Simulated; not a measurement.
Problem. AlFe (CsCl type, Pm-3m) is relaxed with DFT-PBE with PAW potentials. What lattice parameters of the conventional cell result?

Solution. a = 2.874 Å.

These are the values of the symmetrised cell.

Measured, for comparison: a (Å) 2.910 [room temperature; as given in Yibo Liu, Huizi Liu, Changzeng Fan et al., IUCrData (2023), doi:10.1107/s2414314623010659] against 2.874. The calculation is for a static lattice.

Symmetry was held in the PBE relaxation. Spin order of the final state: ferromagnetic, chosen from 4 collinear starts compared on coarse meshes (ties went to the first, and starts can fall back to one state), not a proven ground state.

Potentials: the later of the program's two PAW sets.
